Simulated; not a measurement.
Zinc-blende CuCl, treated with PBE0 (plane waves, PAW).

Settings: plane-wave cutoff 500 eV, 8×8×8 k mesh, gaussian smearing 0.02 eV, no spin polarisation, scalar-relativistic PAW data made under PBE.

The cell is the one relaxed with r²SCAN: a = b = c = 5.358 Å, α = β = γ = 90.00°.

Q: Give the computed band gap.

A: 
- band gap = 3.12 eV (on the SCF k mesh)

Measured, for comparison: band gap 3.39 eV (2 K, zero-point motion not removed; as tabulated in arXiv:1206.3780). Computed (rounded) less measured: band gap -0.27 eV.

Note: cell and atoms aren't relaxed at this level (pressure 2.5 GPa).

Static lattice: no zero-point or thermal effects.

It cost about 100 core-seconds (a rough figure) of CPU time.

The program is a quantum-chemistry and plane-wave code.
